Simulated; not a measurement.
# C₂H₄ClNS: single points with varied inputs, part 2 of 2

Gaussian basis; the settings change from run to run.

## Step 7: B2PLYP/x2c-TZVPPall

Options: multiplicity 3.

The input, in.yaml:

```yaml
crystal:
  periodic: [false, false, false]
  atoms:
    - {symbol: C, position_ang: [1.052622, 0.673648, 0.643375]}
    - {symbol: N, position_ang: [-0.026979, -0.248018, 0.438258]}
    - {symbol: C, position_ang: [-0.664631, -0.348682, -0.621968]}
    - {symbol: S, position_ang: [-1.984914, -1.462543, -0.900045]}
    - {symbol: Cl, position_ang: [-0.391829, 0.603242, -2.090177]}
    - {symbol: H, position_ang: [1.272253, 1.292635, -0.231338]}
    - {symbol: H, position_ang: [1.947567, 0.110649, 0.919553]}
    - {symbol: H, position_ang: [0.806582, 1.320431, 1.489150]}
    - {symbol: H, position_ang: [-1.922171, -1.987664, 0.336091]}
basis:
  gaussian: {orbitals: x2c-TZVPPall}
magnetization: {spin_polarized: true, initial_magnetization: 2}
hamiltonian: {xc: {name: B2PLYP}}
```

Started as:

```console
dft run in.yaml --threads 4 --pin off --events-out ev --progress --plain --max-ram 10444MiB
```

The log of the run, cut to the lines that bear on the results:

```text
Functional definition: B2PLYP
  name "B2PLYP"
  cite "Grimme, J. Chem. Phys. 124, 034108 (2006) doi:10.1063/1.2148954"
  cite "Becke, Phys. Rev. A 38, 3098 (1988) doi:10.1103/PhysRevA.38.3098"
  cite "Lee, Yang & Parr, Phys. Rev. B 37, 785 (1988) doi:10.1103/PhysRevB.37.785"
[...]
1403 factors; integrals over basis functions are off by at most 9.2e-4 eV
[...]
mean field -27036.18450501 eV, -993.5614547752 hartree, gradient 5.2e-6 eV, S^2 2.019174; 4 other end points of the search recorded, 0 dependent functions left out
13 core orbitals not correlated: weight in the atoms' cores, before any rotation towards them, 1.000 or more for the frozen orbitals, at most 0.000 for the correlated occupied ones
reference -27036.18467591 eV, -993.5614610555 hartree; 16, 14 occupied and 204, 206 virtual orbitals, 1403 factors
second order -28.76193903 eV of doubles, -0.00000000 eV of singles
Total energy: -27043.95039945 eV, -993.8468461318 hartree
Relativity: scalar
```

Wall time 17 s (4 threads of Arm Neoverse V2, shared host); peak memory 0.94 GiB.

⟨S²⟩ 2.019.

## Step 8: B2GP-PLYP/def2-TZVP

Set apart from the defaults: the search for lower states set to full.

in.yaml, as its differences from that of step 7:

```diff
@@ -13,4 +13,5 @@
 basis:
-  gaussian: {orbitals: x2c-TZVPPall}
-magnetization: {spin_polarized: true, initial_magnetization: 2}
-hamiltonian: {xc: {name: B2PLYP}}
+  gaussian: {orbitals: def2-TZVP}
+hamiltonian: {xc: {name: B2GP-PLYP}}
+scf: {lower_state_search: full}
+output: {forces: true}
```

Same command.

The log of the run, cut to the lines that bear on the results:

```text
Functional definition: B2GP-PLYP
  name "B2GP-PLYP"
  cite "Karton, Tarnopolsky, Lamère, Schatz & Martin, J. Phys. Chem. A 112, 12868 (2008) doi:10.1021/jp801805p"
  cite "Becke, Phys. Rev. A 38, 3098 (1988) doi:10.1103/PhysRevA.38.3098"
  cite "Lee, Yang & Parr, Phys. Rev. B 37, 785 (1988) doi:10.1103/PhysRevB.37.785"
[...]
1233 factors; integrals over basis functions are off by at most 1.1e-3 eV
[...]
mean field -26965.34057519 eV, -990.9579883739 hartree, gradient 2.9e-6 eV, S^2 0.000000; 0 other end points of the search recorded, 0 dependent functions left out
13 core orbitals not correlated: weight in the atoms' cores, before any rotation towards them, 1.000 or more for the frozen orbitals, at most 0.000 for the correlated occupied ones
reference -26965.34070063 eV, -990.9579929836 hartree; 15, 15 occupied and 163, 163 virtual orbitals, 1233 factors
second order -27.97488678 eV of doubles, -0.00000000 eV of singles
[...]
Total energy: -26975.41165987 eV, -991.3280939093 hartree
Atom 0 at     1.052622     0.673648     0.643375 Å, force     0.315999     0.255210     0.090785 eV/Å
Atom 1 at    -0.026979    -0.248018     0.438258 Å, force    -0.041966    -0.141043     0.211180 eV/Å
Atom 2 at    -0.664631    -0.348682    -0.621968 Å, force    -0.075965    -0.024130    -0.093343 eV/Å
Atom 3 at    -1.984914    -1.462543    -0.900045 Å, force    -0.102738    -0.160395     0.132717 eV/Å
Atom 4 at    -0.391829     0.603242    -2.090177 Å, force     0.037075     0.114845    -0.171172 eV/Å
Atom 5 at     1.272253     1.292635    -0.231338 Å, force    -0.026564    -0.076123     0.108941 eV/Å
Atom 6 at     1.947567     0.110649     0.919553 Å, force    -0.105737     0.058665    -0.043346 eV/Å
Atom 7 at     0.806582     1.320431     1.489150 Å, force     0.017520    -0.072083    -0.105059 eV/Å
Atom 8 at    -1.922171    -1.987664     0.336091 Å, force    -0.017623     0.045054    -0.130703 eV/Å
Dipole moment:     0.119874     0.013379     0.211061 e Å
```

Wall time 7.5 s (4 threads of Arm Neoverse V2, shared host); peak memory 0.62 GiB.

Largest force 0.416 eV/Å, dipole 1.17 D.

## Step 9: wB97/STO-3G

Set apart from the defaults: density fitting with cc-pVTZ-jkfit, the search for lower states set to full.

in.yaml, as its differences from that of step 8:

```diff
@@ -13,4 +13,4 @@
 basis:
-  gaussian: {orbitals: def2-TZVP}
-hamiltonian: {xc: {name: B2GP-PLYP}}
+  gaussian: {orbitals: STO-3G, fitting: {mean_field: cc-pVTZ-jkfit}}
+hamiltonian: {xc: {name: wB97}}
 scf: {lower_state_search: full}
```

Launched as before.

The log of the run, cut to the lines that bear on the results:

```text
Functional definition: wB97
  name "wB97"
  cite "Chai & Head-Gordon, J. Chem. Phys. 128, 084106 (2008) doi:10.1063/1.2834918"
  cite "Becke, J. Chem. Phys. 107, 8554 (1997) doi:10.1063/1.475007"
[...]
  # The coefficients of nought are those of the uniform gas.
[...]
      + integral(e_c_pw_opposite_spin*poly(b97_u_opposite, 1, cos1, cos2, cos3, cos4))
599 factors; integrals over basis functions are off by at most 8.3e-4 eV
599 factors; integrals over basis functions are off by at most 3.5e-7 eV
[...]
mean field -26684.90625083 eV, -980.6522170387 hartree, gradient 1.4e-5 eV, S^2 0.000000; 0 other end points of the search recorded, 0 dependent functions left out
[...]
reference -26684.90624514 eV, -980.6522168298 hartree; 28, 28 occupied and 9, 9 virtual orbitals, 599 factors
Total energy: -26684.90624514 eV, -980.6522168298 hartree
Atom 0 at     1.052622     0.673648     0.643375 Å, force     1.329735     1.149909     0.222033 eV/Å
Atom 1 at    -0.026979    -0.248018     0.438258 Å, force     0.020424    -1.362611     2.920925 eV/Å
Atom 2 at    -0.664631    -0.348682    -0.621968 Å, force    -1.628035    -0.683295    -1.798326 eV/Å
Atom 3 at    -1.984914    -1.462543    -0.900045 Å, force    -0.524888    -0.442049    -0.114019 eV/Å
Atom 4 at    -0.391829     0.603242    -2.090177 Å, force     0.423070     1.064893    -1.410114 eV/Å
Atom 5 at     1.272253     1.292635    -0.231338 Å, force     0.073065     0.254647    -0.393527 eV/Å
Atom 6 at     1.947567     0.110649     0.919553 Å, force     0.393195    -0.227262     0.065741 eV/Å
Atom 7 at     0.806582     1.320431     1.489150 Å, force    -0.113551     0.309734     0.318302 eV/Å
Atom 8 at    -1.922171    -1.987664     0.336091 Å, force     0.026984    -0.063966     0.188984 eV/Å
Dipole moment:     0.050881    -0.122051     0.359649 e Å
```

Wall time 1.1 s (4 threads of Arm Neoverse V2, shared host).

Largest force 3.223 eV/Å, dipole 1.84 D.

## Step 10: HSE06/def2-TZVPD

Set apart from the defaults: multiplicity 3, restricted open-shell orbitals, relativity set to scalar, the search for lower states set to off.

in.yaml, as its differences from that of step 9:

```diff
@@ -13,5 +13,6 @@
 basis:
-  gaussian: {orbitals: STO-3G, fitting: {mean_field: cc-pVTZ-jkfit}}
-hamiltonian: {xc: {name: wB97}}
-scf: {lower_state_search: full}
+  gaussian: {orbitals: def2-TZVPD}
+magnetization: {spin_polarized: false, initial_magnetization: 2}
+hamiltonian: {xc: {name: HSE06}, pseudopotentials: {relativity: scalar}}
+scf: {lower_state_search: off}
 output: {forces: true}
```

The command is unchanged.

The log of the run, cut to the lines that bear on the results:

```text
Functional definition: HSE06
  name "HSE06"
  cite "Heyd, Scuseria & Ernzerhof, J. Chem. Phys. 118, 8207 (2003) doi:10.1063/1.1564060"
  cite "Krukau, Vydrov, Izmaylov & Scuseria, J. Chem. Phys. 125, 224106 (2006) doi:10.1063/1.2404663"
  cite "Heyd & Scuseria, J. Chem. Phys. 120, 7274 (2004) doi:10.1063/1.1668634"
  cite "Ernzerhof & Perdew, J. Chem. Phys. 109, 3313 (1998) doi:10.1063/1.476928"
  cite "Perdew, Burke & Ernzerhof, Phys. Rev. Lett. 77, 3865 (1996) doi:10.1103/PhysRevLett.77.3865"
  parent pbe
[...]
  # The whole range is PBE's own exchange, as in plane waves. The composition of these papers is wPBEh.
[...]
1354 factors; their error is unknown
147 factors; integrals over basis functions are off by at most 3.0e-6 eV
[...]
Atom 0 at     1.052622     0.673648     0.643375 Å, force    -0.710800    -0.480105    -0.407733 eV/Å
Atom 1 at    -0.026979    -0.248018     0.438258 Å, force     5.233407     0.909508     8.530943 eV/Å
Atom 2 at    -0.664631    -0.348682    -0.621968 Å, force    -5.673742    -0.961401    -9.304469 eV/Å
Atom 3 at    -1.984914    -1.462543    -0.900045 Å, force     0.986080     0.639167     0.618062 eV/Å
Atom 4 at    -0.391829     0.603242    -2.090177 Å, force     0.045454    -0.052225     0.204405 eV/Å
Atom 5 at     1.272253     1.292635    -0.231338 Å, force    -0.007606    -0.005402    -0.002828 eV/Å
Atom 6 at     1.947567     0.110649     0.919553 Å, force     0.156470    -0.044553     0.135028 eV/Å
Atom 7 at     0.806582     1.320431     1.489150 Å, force     0.041410     0.077912     0.192234 eV/Å
Atom 8 at    -1.922171    -1.987664     0.336091 Å, force    -0.070673    -0.082902     0.034358 eV/Å
Dipole moment:     0.045693    -0.098875     0.300279 e Å
Checks for a lower state left out: stability, starts, cluster_reference, orbital_swaps, neighbouring_geometries, increment
```

Run time: 6 s. Hardware: 4 threads of Arm Neoverse V2, shared host; peak memory 0.84 GiB.

Largest force 10.940 eV/Å, dipole 1.53 D.

## Step 11: All runs side by side

```
              level  charge  multiplicity               geometry  functions  energy (eV)   time
        PBE/pcseg-2       0             1                relaxed        214   -26975.281  1.6 s
     r2SCAN/cc-pVTZ       0             1                relaxed        214   -26985.539  2.8 s
    B2GP-PLYP/6-31G       0             1                relaxed         61   -26963.619  1.6 s
        wPBEh/6-31G       0             1                 shaken         61   -26971.943  1.4 s
 wB97M-V/def2-TZVPD       0             1  relaxed, point charge        239   -26986.747   74 s
B2PLYP/x2c-TZVPPall       0             3                relaxed        233   -27043.950   17 s
B2GP-PLYP/def2-TZVP       0             1                relaxed        191   -26975.412  7.5 s
        wB97/STO-3G       0             1                relaxed         37   -26684.906  1.1 s
   HSE06/def2-TZVPD       0             3                relaxed        239   -27033.590    6 s
```

## Step 12: What came out

The summary covers parts 1 to 2.

| quantity | value |
| --- | --- |
| runs | 9 |
| quickest | wB97/STO-3G, 1.1 s |
| slowest | wB97M-V/def2-TZVPD, 74 s |
| spread of total energies, same state and geometry | 300.6 eV |
| dipole, same state and geometry | 1.17 to 1.94 D |

**Reading.** wB97M-V/def2-TZVPD took 70 times as long as wB97/STO-3G. The jobs differ in tasks and options as well as level. The totals spread over 301 eV; they can't be compared across methods or bases. At the PBE0-D4/def2-TZVP geometry and in the same state, the sound runs without point charges leave forces up to 3.22 eV/Å (wB97/STO-3G). At that geometry and state the dipole changes by 66 % between the lowest and highest value.
